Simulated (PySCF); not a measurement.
# Ways to converge the SCF of PO⁺

The same problem is solved with other solver options, one edit a run.

Program: PySCF 2.14.0. Level of theory: each script names its method and basis. These are calculated values, not measurements.

2 further runs of the same task are left out: 2 that didn't finish.

## Step 1: The system as given

PO⁺: 2 atoms, charge 1, spin multiplicity 1.

Bond lengths: P1–O2 1.827 Å.

## Step 2: The base run

The input, input.py:

```python
from pyscf import gto, dft

mol = gto.M(
    atom='P 0 0 0; O 0 0 1.827',
    basis='jorge-dzp-dkh',
    charge=1,
    spin=0,
    symmetry=True,
    verbose=4,
)
mf = dft.RKS(mol, xc='hse06')
mf = mf.sfx2c1e()
mf.kernel()
mf.dip_moment()
print('orbital energies (hartree):', mf.mo_energy[..., max(0, mol.nelec[1]-3):mol.nelec[0]+3].round(4))
```

Command:

```
OMP_NUM_THREADS=1 python input.py
```

Its log is not repeated here.

Base result: E(SCF) = -416.812729 Eh, 12 cycles.

The bond length is a typed value, not an optimised one. The dipole of an ion depends on the origin.

## Step 3: Initial guess huckel

Edit 1 changes initial guess: minao → huckel.

input.py: that of step 2 with these lines changed.

```diff
@@ -12,2 +12,3 @@
 mf = mf.sfx2c1e()
+mf.init_guess = 'huckel'
 mf.kernel()
```

Command:

```
OMP_NUM_THREADS=1 python input.py
```

What it wrote:

```text
PySCF version 2.14.0

[INPUT] verbose = 4
[INPUT] num. atoms = 2
[INPUT] num. electrons = 22
[INPUT] charge = 1
[INPUT] spin (= nelec alpha-beta = 2S) = 0
[INPUT] symmetry True subgroup None
[INPUT] Mole.unit = angstrom
[INPUT] Symbol           X                Y                Z      unit          X                Y                Z       unit  Magmom
[INPUT]  1 P      0.000000000000   0.000000000000   0.000000000000 AA    0.000000000000   0.000000000000   0.000000000000 Bohr   0.0
[INPUT]  2 O      0.000000000000   0.000000000000   1.827000000000 AA    0.000000000000   0.000000000000   3.452529629580 Bohr   0.0

nuclear repulsion = 34.7571238699507
point group symmetry = Coov
symmetry origin: [0.         0.         1.20087987]
symmetry axis x: [1. 0. 0.]
symmetry axis y: [0. 1. 0.]
symmetry axis z: [0. 0. 1.]
num. orbitals of irrep A1 = 19
num. orbitals of irrep E1x = 8
num. orbitals of irrep E1y = 8
num. orbitals of irrep E2x = 2
num. orbitals of irrep E2y = 2
number of shells = 19
number of NR pGTOs = 73
number of NR cGTOs = 39
basis = jorge-dzp-dkh
ecp = {}

******** <class 'pyscf.x2c.sfx2c1e.sfX2C1eSymAdaptedRKS'> ********
method = sfX2C1eSymAdaptedRKS
initial guess = huckel
damping factor = 0
level_shift factor = 0
DIIS = <class 'pyscf.scf.diis.CDIIS'>
diis_start_cycle = 1
diis_space = 8
diis_damp = 0
SCF conv_tol = 1e-09
SCF conv_tol_grad = None
SCF max_cycles = 50
direct_scf = True
direct_scf_tol = 1e-13
XC library pyscf.dft.libxc version 7.0.0
    S. Lehtola, C. Steigemann, M. J.T. Oliveira, and M. A.L. Marques.,  SoftwareX 7, 1–5 (2018)
XC functionals = hse06
    J. Heyd, G. E. Scuseria, and M. Ernzerhof.,  J. Chem. Phys. 118, 8207 (2003)
    J. Heyd, G. E. Scuseria, and M. Ernzerhof.,  J. Chem. Phys. 124, 219906 (2006)
    A. V. Krukau, O. A. Vydrov, A. F. Izmaylov, and G. E. Scuseria.,  J. Chem. Phys. 125, 224106 (2006)
radial grids:
    Treutler-Ahlrichs [JCP 102, 346 (1995); DOI:10.1063/1.469408] (M4) radial grids

becke partition: Becke, JCP 88, 2547 (1988); DOI:10.1063/1.454033
pruning grids: <function nwchem_prune>
grids dens level: 3
symmetrized grids: True
atomic radii adjust function: <function treutler_atomic_radii_adjust>
small_rho_cutoff = 0

******** <class 'pyscf.x2c.sfx2c1e.SpinFreeX2CHelper'> ********
approx = 1e
xuncontract = 1
Freeze 0 electrons in irreps []
    22 free electrons in irreps A1 E1x E1y E2x E2y
Set gradient conv threshold to 3.16228e-05
Initial guess from on-the-fly Huckel, doi:10.1021/acs.jctc.8b01089.
Spherically averaged atomic HF for {'O', 'P'}

******** <class 'pyscf.scf.atom_hf.AtomSphAverageRHF'> ********
method = AtomSphAverageRHF
initial guess = minao
damping factor = 0
level_shift factor = 0
DIIS = <class 'pyscf.scf.diis.CDIIS'>
diis_start_cycle = 1
diis_space = 8
diis_damp = 0
SCF conv_tol = 1e-09
SCF conv_tol_grad = None
SCF max_cycles = 50
direct_scf = True
direct_scf_tol = 1e-13
atom = P
Set gradient conv threshold to 3.16228e-05
Initial guess from minao.
init E= -340.163679046991
cycle= 1 E= -340.247900583802  delta_E= -0.0842  |g|=    0  |ddm|= 0.308
cycle= 2 E= -340.248810456416  delta_E= -0.00091  |g|=    0  |ddm|= 0.137
cycle= 3 E= -340.248869374153  delta_E= -5.89e-05  |g|=    0  |ddm|= 0.014
cycle= 4 E= -340.248871814276  delta_E= -2.44e-06  |g|=    0  |ddm|= 0.00807
cycle= 5 E= -340.248871942334  delta_E= -1.28e-07  |g|=    0  |ddm|= 0.00228
cycle= 6 E= -340.248871942341  delta_E= -7.33e-12  |g|=    0  |ddm|= 1.67e-05
Extra cycle  E= -340.248871942341  delta_E= -3.41e-13  |g|=    0  |ddm|= 2.7e-06
Atomic HF for atom  P  converged. SCF energy = -340.248871942341

******** <class 'pyscf.scf.atom_hf.AtomSphAverageRHF'> ********
method = AtomSphAverageRHF
initial guess = minao
damping factor = 0
level_shift factor = 0
DIIS = <class 'pyscf.scf.diis.CDIIS'>
diis_start_cycle = 1
diis_space = 8
diis_damp = 0
SCF conv_tol = 1e-09
SCF conv_tol_grad = None
SCF max_cycles = 50
direct_scf = True
direct_scf_tol = 1e-13
atom = O
Set gradient conv threshold to 3.16228e-05
Initial guess from minao.
init E= -74.2702347866782
cycle= 1 E= -74.280298060163  delta_E= -0.0101  |g|=    0  |ddm|= 0.15
cycle= 2 E= -74.2808672356011  delta_E= -0.000569  |g|=    0  |ddm|= 0.0631
cycle= 3 E= -74.2809827251495  delta_E= -0.000115  |g|=    0  |ddm|= 0.0181
cycle= 4 E= -74.2809854839198  delta_E= -2.76e-06  |g|=    0  |ddm|= 0.00379
cycle= 5 E= -74.2809854848724  delta_E= -9.53e-10  |g|=    0  |ddm|= 5.64e-05
Extra cycle  E= -74.2809854848725  delta_E= -1.71e-13  |g|=    0  |ddm|= 7.9e-07
Atomic HF for atom  O  converged. SCF energy = -74.2809854848725

HOMO (A1) = -0.340197164105566  LUMO (E1y) = -0.163538595138796  gap/eV = 4.80712
tot grids = 33264
init E= -415.964121775026
HOMO (A1) = -0.531092035106326  LUMO (E1y) = -0.213832549052716  gap/eV = 8.63307
cycle= 1 E= -409.751497468961  delta_E= 6.21  |g|= 3.62  |ddm|= 4.25
HOMO (A1) = -0.830654480044998  LUMO (E1y) = -0.606063795596681  gap/eV = 6.11142
cycle= 2 E= -406.915920277871  delta_E= 2.84  |g|= 4.15  |ddm|= 8.46
HOMO (A1) = -0.642983496196365  LUMO (E1y) = -0.407552131680616  gap/eV = 6.40641
cycle= 3 E= -415.811042727339  delta_E= -8.9  |g|=  1.7  |ddm|= 6.87
HOMO (E1y) = -0.565585035026801  LUMO (E1y) = -0.433010571341832  gap/eV = 3.60753
cycle= 4 E= -416.798435501909  delta_E= -0.987  |g|= 0.248  |ddm|= 1.57
HOMO (E1y) = -0.643086720290907  LUMO (E1y) = -0.500280927402839  gap/eV = 3.88594
cycle= 5 E= -416.790185120423  delta_E= 0.00825  |g|= 0.309  |ddm|= 0.477
HOMO (E1y) = -0.627949362594832  LUMO (E1y) = -0.483710278008074  gap/eV = 3.92495
cycle= 6 E= -416.791407897319  delta_E= -0.00122  |g|= 0.305  |ddm|= 0.0852
HOMO (E1y) = -0.62388583889276  LUMO (E1y) = -0.481263590278262  gap/eV = 3.88095
cycle= 7 E= -416.779485271251  delta_E= 0.0119  |g|= 0.381  |ddm|= 0.0441
HOMO (E1y) = -0.629622168127396  LUMO (E1y) = -0.479539942131659  gap/eV = 4.08395
cycle= 8 E= -416.807969072063  delta_E= -0.0285  |g|= 0.143  |ddm|= 0.138
HOMO (E1y) = -0.631948114775863  LUMO (E1y) = -0.478910062293791  gap/eV = 4.16438
cycle= 9 E= -416.812454308118  delta_E= -0.00449  |g|= 0.0335  |ddm|= 0.0647
HOMO (E1y) = -0.633100904169802  LUMO (E1y) = -0.478602059156205  gap/eV = 4.20413
cycle= 10 E= -416.812728251546  delta_E= -0.000274  |g|= 0.00159  |ddm|= 0.0225
HOMO (E1y) = -0.633033334651584  LUMO (E1y) = -0.478584166148995  gap/eV = 4.20278
cycle= 11 E= -416.81272860879  delta_E= -3.57e-07  |g|= 0.0011  |ddm|= 0.000811
HOMO (E1y) = -0.633004556589157  LUMO (E1y) = -0.478595601335654  gap/eV = 4.20168
cycle= 12 E= -416.812728873009  delta_E= -2.64e-07  |g|= 0.000184  |ddm|= 0.000745
HOMO (E1y) = -0.633007507165991  LUMO (E1y) = -0.478591547791268  gap/eV = 4.20187
cycle= 13 E= -416.812728880988  delta_E= -7.98e-09  |g|= 1.38e-06  |ddm|= 0.000114
HOMO (E1y) = -0.633007633684112  LUMO (E1y) = -0.478591604992206  gap/eV = 4.20187
cycle= 14 E= -416.812728880988  delta_E= -2.27e-13  |g|= 1.71e-07  |ddm|= 1.16e-06
HOMO (E1y) = -0.633007577540983  LUMO (E1y) = -0.478591589902414  gap/eV = 4.20187
Extra cycle  E= -416.812728880987  delta_E= 3.98e-13  |g|= 1.2e-06  |ddm|= 7.78e-07
converged SCF energy = -416.812728880987
Dipole moment(X, Y, Z, Debye): -0.00000, -0.00000, -1.16843
orbital energies (hartree): [-0.6734 -0.633  -0.633  -0.4786 -0.4786 -0.337 ]
```

Wall time 2.4 s (1 thread of Arm Neoverse V2, shared host).

Outcome: E(SCF) = -416.812729 Eh (no change), 14 cycles.

## Step 4: Initial guess sap

Edit 2 changes initial guess: minao → sap.

input.py: that of step 2 with these lines changed.

```diff
@@ -12,2 +12,3 @@
 mf = mf.sfx2c1e()
+mf.init_guess = 'sap'
 mf.kernel()
```

Command:

```
OMP_NUM_THREADS=1 python input.py
```

What it wrote, cut to the lines that bear on the results:

```text
[lines on the frontier levels of each cycle are left out]
[... 32 set-up lines left out, the same as in an earlier log ...]
initial guess = sap
[... 33 set-up lines left out, the same as in an earlier log ...]
Initial guess from superposition of atomic potentials (doi:10.1021/acs.jctc.8b01089)
This is the Gaussian fit version as described in doi:10.1063/5.0004046.
Found SAP basis sapgrasplarge
[... 1 set-up line left out, the same as in an earlier log ...]
WARN: SAP basis coefficients must be equal or closeto total electronic charge: -23.0 !≃ 22
Check fails with value 1.0
[... 1 set-up line left out, the same as in an earlier log ...]
tot grids = 33264
init E= -416.258269410645
cycle= 1 E= -410.425922078275  delta_E= 5.83  |g|= 3.42  |ddm|= 3.74
cycle= 2 E= -407.164542623178  delta_E= 3.26  |g|= 4.14  |ddm|= 8.28
cycle= 3 E= -415.580954134253  delta_E= -8.42  |g|=  1.9  |ddm|=  6.8
cycle= 4 E= -416.626531574918  delta_E= -1.05  |g|= 0.768  |ddm|= 1.35
cycle= 5 E= -416.726488080844  delta_E= -0.1  |g|= 0.604  |ddm|= 0.496
cycle= 6 E= -416.669224994572  delta_E= 0.0573  |g|= 0.745  |ddm|= 0.217
cycle= 7 E= -416.778038167646  delta_E= -0.109  |g|= 0.381  |ddm|= 0.727
cycle= 8 E= -416.811939189562  delta_E= -0.0339  |g|= 0.0584  |ddm|= 0.265
cycle= 9 E= -416.812719248878  delta_E= -0.00078  |g|= 0.0067  |ddm|= 0.0386
cycle= 10 E= -416.812728856393  delta_E= -9.61e-06  |g|= 0.000258  |ddm|= 0.00393
cycle= 11 E= -416.812728848369  delta_E= 8.02e-09  |g|= 0.000378  |ddm|= 0.000495
cycle= 12 E= -416.812728880248  delta_E= -3.19e-08  |g|= 5.7e-05  |ddm|= 0.00019
cycle= 13 E= -416.812728880987  delta_E= -7.39e-10  |g|= 1.9e-06  |ddm|= 3.42e-05
Extra cycle  E= -416.812728880946  delta_E= 4.14e-11  |g|= 1.37e-05  |ddm|= 8.96e-06
converged SCF energy = -416.812728880946
Dipole moment(X, Y, Z, Debye): -0.00000, -0.00000, -1.16835
orbital energies (hartree): [-0.6734 -0.633  -0.633  -0.4786 -0.4786 -0.337 ]
```

It took 2.3 s on 1 thread of Arm Neoverse V2, shared host.

Result: E(SCF) = -416.812729 Eh (no change), 13 cycles.

## Step 5: DIIS space 2

Edit 3 changes DIIS space: default → 2.

input.py: that of step 2 with these lines changed.

```diff
@@ -12,2 +12,3 @@
 mf = mf.sfx2c1e()
+mf.diis_space = 2
 mf.kernel()
```

Command:

```
OMP_NUM_THREADS=1 python input.py
```

What it wrote, cut to the lines that bear on the results:

```text
[lines on the frontier levels of each cycle are left out]
[... 37 set-up lines left out, the same as in an earlier log ...]
diis_space = 2
[... 30 set-up lines left out, the same as in an earlier log ...]
init E= -417.018678639679
cycle= 1 E= -416.392076672448  delta_E= 0.627  |g|= 1.14  |ddm|= 1.55
cycle= 2 E= -410.697189838564  delta_E= 5.69  |g|= 3.36  |ddm|= 3.74
cycle= 3 E= -416.797043882328  delta_E= -6.1  |g|= 0.215  |ddm|= 3.15
cycle= 4 E= -416.804859204547  delta_E= -0.00782  |g|= 0.182  |ddm|= 0.316
cycle= 5 E= -416.812450236191  delta_E= -0.00759  |g|= 0.03  |ddm|= 0.0884
cycle= 6 E= -416.812566622248  delta_E= -0.000116  |g|= 0.025  |ddm|= 0.0433
cycle= 7 E= -416.812725164053  delta_E= -0.000159  |g|= 0.0042  |ddm|= 0.0188
cycle= 8 E= -416.81272680615  delta_E= -1.64e-06  |g|= 0.00269  |ddm|= 0.00374
cycle= 9 E= -416.812644389373  delta_E= 8.24e-05  |g|= 0.0192  |ddm|= 0.013
cycle= 10 E= -416.812728545193  delta_E= -8.42e-05  |g|= 0.00108  |ddm|= 0.0105
cycle= 11 E= -416.81272872888  delta_E= -1.84e-07  |g|= 0.000759  |ddm|= 0.00141
cycle= 12 E= -416.812728879358  delta_E= -1.5e-07  |g|= 8.93e-05  |ddm|= 0.00056
cycle= 13 E= -416.812728880577  delta_E= -1.22e-09  |g|= 4.37e-05  |ddm|= 8.51e-05
cycle= 14 E= -416.812728880725  delta_E= -1.48e-10  |g|= 3.35e-05  |ddm|= 3.33e-05
cycle= 15 E= -416.812728867825  delta_E= 1.29e-08  |g|= 0.000242  |ddm|= 0.000158
cycle= 16 E= -416.812728880985  delta_E= -1.32e-08  |g|= 3.31e-06  |ddm|= 0.000137
cycle= 17 E= -416.812728880987  delta_E= -1.36e-12  |g|= 1.96e-06  |ddm|= 4.15e-06
Extra cycle  E= -416.812728880949  delta_E= 3.79e-11  |g|= 1.31e-05  |ddm|= 8.73e-06
converged SCF energy = -416.812728880949
Dipole moment(X, Y, Z, Debye): -0.00000, -0.00000, -1.16853
orbital energies (hartree): [-0.6734 -0.633  -0.633  -0.4786 -0.4786 -0.337 ]
```

Wall time 2.7 s (1 thread of Arm Neoverse V2, shared host).

Result: E(SCF) = -416.812729 Eh (no change), 17 cycles.

## Step 6: Smearing width 0.05 hartree

Edit 4 changes smearing width: none → 0.05 hartree.

input.py: that of step 2 with these lines changed.

```diff
@@ -1,2 +1,2 @@
-from pyscf import gto, dft
+from pyscf import gto, dft, scf
 
@@ -12,2 +12,3 @@
 mf = mf.sfx2c1e()
+mf = scf.addons.smearing_(mf, sigma=0.05, method='fermi')
 mf.kernel()
```

Command:

```
OMP_NUM_THREADS=1 python input.py
```

What it wrote:

```text
[... 30 set-up lines left out, the same as in an earlier log ...]
******** <class 'pyscf.scf.smearing.SmearingsfX2C1eSymAdaptedRKS'> ********
method = SmearingsfX2C1eSymAdaptedRKS
[... 36 set-up lines left out, the same as in an earlier log ...]
init E= -417.018678639679
    sigma = 0.05  Optimized mu = -0.277823686862  entropy = 3.32694162898
    Total E(T) = -416.484895987301  Free energy = -416.65124306875  E0 = -416.568069528025
cycle= 1 E= -416.484895987301  delta_E= 0.534  |g|= 0.87  |ddm|= 1.31
    sigma = 0.05  Optimized mu = -0.470353197254  entropy = 1.94529010239
    Total E(T) = -412.027432438741  Free energy = -412.12469694386  E0 = -412.076064691301
cycle= 2 E= -412.027432438741  delta_E= 4.46  |g|= 3.47  |ddm|= 3.09
    sigma = 0.05  Optimized mu = -0.576589176108  entropy = 4.22570673032
    Total E(T) = -416.679239332963  Free energy = -416.89052466948  E0 = -416.784882001221
cycle= 3 E= -416.679239332963  delta_E= -4.65  |g|= 0.155  |ddm|= 2.51
    sigma = 0.05  Optimized mu = -0.54635323281  entropy = 4.41842620679
    Total E(T) = -416.676360951439  Free energy = -416.897282261779  E0 = -416.786821606609
cycle= 4 E= -416.676360951439  delta_E= 0.00288  |g|= 0.0697  |ddm|= 0.185
    sigma = 0.05  Optimized mu = -0.558617363019  entropy = 4.33461127979
    Total E(T) = -416.682295090189  Free energy = -416.899025654179  E0 = -416.790660372184
cycle= 5 E= -416.682295090189  delta_E= -0.00593  |g|= 0.00203  |ddm|= 0.0648
    sigma = 0.05  Optimized mu = -0.558572292831  entropy = 4.32642537023
    Total E(T) = -416.682705800387  Free energy = -416.899027068898  E0 = -416.790866434642
cycle= 6 E= -416.682705800387  delta_E= -0.000411  |g|= 0.00095  |ddm|= 0.00275
    sigma = 0.05  Optimized mu = -0.55859927426  entropy = 4.32719226092
    Total E(T) = -416.682667752249  Free energy = -416.899027365294  E0 = -416.790847558771
cycle= 7 E= -416.682667752249  delta_E= 3.8e-05  |g|= 4.32e-05  |ddm|= 0.000901
    sigma = 0.05  Optimized mu = -0.558602911765  entropy = 4.32718322674
    Total E(T) = -416.682668201911  Free energy = -416.899027363248  E0 = -416.79084778258
cycle= 8 E= -416.682668201911  delta_E= -4.5e-07  |g|= 0.0001  |ddm|= 7.49e-05
    sigma = 0.05  Optimized mu = -0.558604187302  entropy = 4.32710931723
    Total E(T) = -416.682671899854  Free energy = -416.899027365715  E0 = -416.790849632785
cycle= 9 E= -416.682671899854  delta_E= -3.7e-06  |g|= 4.59e-05  |ddm|= 3.41e-05
    sigma = 0.05  Optimized mu = -0.558604093762  entropy = 4.32704934902
    Total E(T) = -416.682674898906  Free energy = -416.899027366357  E0 = -416.790851132631
cycle= 10 E= -416.682674898906  delta_E= -3e-06  |g|= 5.4e-07  |ddm|= 2.77e-05
    sigma = 0.05  Optimized mu = -0.558604261578  entropy = 4.3270478953
    Total E(T) = -416.682674971592  Free energy = -416.899027366357  E0 = -416.790851168974
cycle= 11 E= -416.682674971592  delta_E= -7.27e-08  |g|= 6.67e-08  |ddm|= 1.03e-06
    sigma = 0.05  Optimized mu = -0.55860424045  entropy = 4.32704777438
    Total E(T) = -416.682674977638  Free energy = -416.899027366357  E0 = -416.790851171997
cycle= 12 E= -416.682674977638  delta_E= -6.05e-09  |g|= 9.05e-08  |ddm|= 1.38e-07
    sigma = 0.05  Optimized mu = -0.558604240359  entropy = 4.32704781459
    Total E(T) = -416.682674975627  Free energy = -416.899027366357  E0 = -416.790851170992
cycle= 13 E= -416.682674975627  delta_E= 2.01e-09  |g|= 5.53e-08  |ddm|= 2.55e-08
    sigma = 0.05  Optimized mu = -0.558604240206  entropy = 4.32704782622
    Total E(T) = -416.682674975046  Free energy = -416.899027366357  E0 = -416.790851170701
cycle= 14 E= -416.682674975046  delta_E= 5.81e-10  |g|= 4.77e-08  |ddm|= 6.48e-09
    sigma = 0.05  Optimized mu = -0.558604236118  entropy = 4.32704806315
    Total E(T) = -416.682674963199  Free energy = -416.899027366357  E0 = -416.790851164778
Extra cycle  E= -416.682674963199  delta_E= 1.18e-08  |g|= 1.86e-07  |ddm|= 1.3e-07
converged SCF energy = -416.682674963199
Dipole moment(X, Y, Z, Debye): -0.00000, -0.00000, -0.30199
orbital energies (hartree): [-0.6813 -0.6447 -0.6447 -0.4846 -0.4846 -0.3403]
```

Wall time 2.9 s (1 thread of Arm Neoverse V2, shared host).

Outcome: E(SCF) = -416.682675 Eh (+3.5389 eV from the base), 14 cycles.

The energy is that at the smeared occupations, without the entropy term.

## Step 7: Smearing width 0.001 hartree

Edit 5 changes smearing width: none → 0.001 hartree.

input.py: that of step 2 with these lines changed.

```diff
@@ -1,2 +1,2 @@
-from pyscf import gto, dft
+from pyscf import gto, dft, scf
 
@@ -12,2 +12,3 @@
 mf = mf.sfx2c1e()
+mf = scf.addons.smearing_(mf, sigma=0.001, method='fermi')
 mf.kernel()
```

Command:

```
OMP_NUM_THREADS=1 python input.py
```

What it wrote:

```text
[... 68 set-up lines left out, the same as in an earlier log ...]
init E= -417.018678639679
    sigma = 0.001  Optimized mu = -0.26338034584  entropy = -0
    Total E(T) = -416.392076672448  Free energy = -416.392076672448  E0 = -416.392076672448
cycle= 1 E= -416.392076672448  delta_E= 0.627  |g|= 1.13  |ddm|= 1.55
    sigma = 0.001  Optimized mu = -0.39266741018  entropy = -0
    Total E(T) = -410.697189838564  Free energy = -410.697189838564  E0 = -410.697189838564
cycle= 2 E= -410.697189838564  delta_E= 5.69  |g|= 3.99  |ddm|= 3.74
    sigma = 0.001  Optimized mu = -0.531005029781  entropy = -0
    Total E(T) = -416.797043882328  Free energy = -416.797043882328  E0 = -416.797043882328
cycle= 3 E= -416.797043882328  delta_E= -6.1  |g|= 0.21  |ddm|= 3.15
    sigma = 0.001  Optimized mu = -0.577109218522  entropy = -0
    Total E(T) = -416.811613175125  Free energy = -416.811613175125  E0 = -416.811613175125
cycle= 4 E= -416.811613175125  delta_E= -0.0146  |g|= 0.0558  |ddm|= 0.266
    sigma = 0.001  Optimized mu = -0.556476882814  entropy = -0
    Total E(T) = -416.81238932921  Free energy = -416.81238932921  E0 = -416.81238932921
cycle= 5 E= -416.81238932921  delta_E= -0.000776  |g|= 0.0334  |ddm|= 0.0734
    sigma = 0.001  Optimized mu = -0.597093862083  entropy = -0
    Total E(T) = -416.812280554255  Free energy = -416.812280554255  E0 = -416.812280554255
cycle= 6 E= -416.812280554255  delta_E= 0.000109  |g|= 0.0394  |ddm|= 0.00904
    sigma = 0.001  Optimized mu = -0.597640462088  entropy = 3.29013735271e-14
    Total E(T) = -416.812166375882  Free energy = -416.812166375882  E0 = -416.812166375882
cycle= 7 E= -416.812166375882  delta_E= 0.000114  |g|= 0.0439  |ddm|= 0.00308
    sigma = 0.001  Optimized mu = -0.514076072694  entropy = 5.1503007967e-14
    Total E(T) = -416.812717469012  Free energy = -416.812717469012  E0 = -416.812717469012
cycle= 8 E= -416.812717469012  delta_E= -0.000551  |g|= 0.00607  |ddm|= 0.0255
    sigma = 0.001  Optimized mu = -0.513874708103  entropy = 6.95338648288e-14
    Total E(T) = -416.812725939918  Free energy = -416.812725939918  E0 = -416.812725939918
cycle= 9 E= -416.812725939918  delta_E= -8.47e-06  |g|= 0.00313  |ddm|= 0.00648
    sigma = 0.001  Optimized mu = -0.51380176921  entropy = 7.4213602871e-14
    Total E(T) = -416.812728877693  Free energy = -416.812728877693  E0 = -416.812728877693
cycle= 10 E= -416.812728877693  delta_E= -2.94e-06  |g|= 0.000106  |ddm|= 0.00202
    sigma = 0.001  Optimized mu = -0.513794527046  entropy = 7.47171453495e-14
    Total E(T) = -416.812728880988  Free energy = -416.812728880988  E0 = -416.812728880988
cycle= 11 E= -416.812728880988  delta_E= -3.29e-09  |g|= 1.42e-06  |ddm|= 7.3e-05
    sigma = 0.001  Optimized mu = -0.513793621922  entropy = 7.47589028574e-14
    Total E(T) = -416.812728880987  Free energy = -416.812728880987  E0 = -416.812728880987
cycle= 12 E= -416.812728880987  delta_E= 1.14e-13  |g|= 8.51e-07  |ddm|= 1.99e-06
    sigma = 0.001  Optimized mu = -0.513794069229  entropy = 7.47292966e-14
    Total E(T) = -416.812728880977  Free energy = -416.812728880977  E0 = -416.812728880977
Extra cycle  E= -416.812728880977  delta_E= 1.06e-11  |g|= 6.01e-06  |ddm|= 4.59e-06
converged SCF energy = -416.812728880977
Dipole moment(X, Y, Z, Debye): -0.00000, -0.00000, -1.16839
orbital energies (hartree): [-0.6734 -0.633  -0.633  -0.4786 -0.4786 -0.337 ]
```

It took 2.3 s on 1 thread of Arm Neoverse V2, shared host.

This run: E(SCF) = -416.812729 Eh (no change), 12 cycles.

The energy is that at the smeared occupations, without the entropy term.

## Step 8: Side by side

```csv
run,E(SCF) (hartree),from base (eV),cycles,gap (eV)
base,-416.812729,0,12,4.20
initial guess huckel,-416.812729,0.0000,14,4.20
initial guess sap,-416.812729,0.0000,13,4.20
DIIS space 2,-416.812729,0.0000,17,4.20
smearing width 0.05 hartree,-416.682675,+3.5389,14,n/a
smearing width 0.001 hartree,-416.812729,0.0000,12,n/a
```

Wall time on 1 thread of Arm Neoverse V2, shared host, start-up included: base 2.3 s; initial guess huckel 2.4 s; initial guess sap 2.3 s; DIIS space 2 2.7 s; smearing width 0.05 hartree 2.9 s; smearing width 0.001 hartree 2.3 s.

Distance from each run's final energy (log10 hartree) by cycle:

```csv
run,cycle 1,cycle 2,cycle 3,cycle 5,cycle 8,cycle 12
base,-0.4,0.8,-1.8,-3.5,-4.9,-11.0
initial guess huckel,0.8,1.0,0.0,-1.6,-2.3,-8.1
initial guess sap,0.8,1.0,0.1,-1.1,-3.1,-9.2
DIIS space 2,-0.4,0.8,-1.8,-3.6,-5.7,-8.8
smearing width 0.05 hartree,-0.7,0.7,-2.5,-3.4,-5.2,-7.8
smearing width 0.001 hartree,-0.4,0.8,-1.8,-3.5,-4.9,-11.0
```

The SCF energy stays the same, to the digits that matter, with initial guess huckel or initial guess sap or DIIS space 2 or smearing width 0.001 hartree. The base needs 12 cycles and the run with DIIS space 2 needs 17.
